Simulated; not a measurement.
System: diamond-structure Si. Method: r²SCAN+rVV10 (plane waves, PAW).

Run with plane-wave cutoff 600 eV, 12×12×12 k mesh, scalar-relativistic PAW data made under PBE.

Computed at the level's own relaxed cell.

```yaml
crystal:
  lattice:
    - [0.00000, 2.71776, 2.71776]
    - [2.71776, 0.00000, 2.71776]
    - [2.71776, 2.71776, 0.00000]
  atoms:
    - { symbol: Si, position: [0.50000, 0.50000, 0.50000] }
    - { symbol: Si, position: [0.75000, 0.75000, 0.75000] }
```

### Question
Give the elastic tensor (Voigt notation, GPa, ions relaxed, in the Cartesian axes of the cell as printed).

### Answer

```
  168.7    63.5    63.5     0.0     0.0     0.0
   63.5   168.7    63.5     0.0     0.0     0.0
   63.5    63.5   168.7     0.0     0.0     0.0
    0.0     0.0     0.0    81.2     0.0     0.0
    0.0     0.0     0.0     0.0    81.2     0.0
    0.0     0.0     0.0     0.0     0.0    81.2
```

Measured, for comparison: elastic constant C11 168 GPa, elastic constant C12 64.9 GPa, elastic constant C44 80.2 GPa (low temperature, zero-point motion not removed; as tabulated in Tanner et al. (2021), arXiv:2110.11888). Computed (rounded) less measured: elastic constant C11 within 1 %, elastic constant C12 -2 %, elastic constant C44 +1 %.
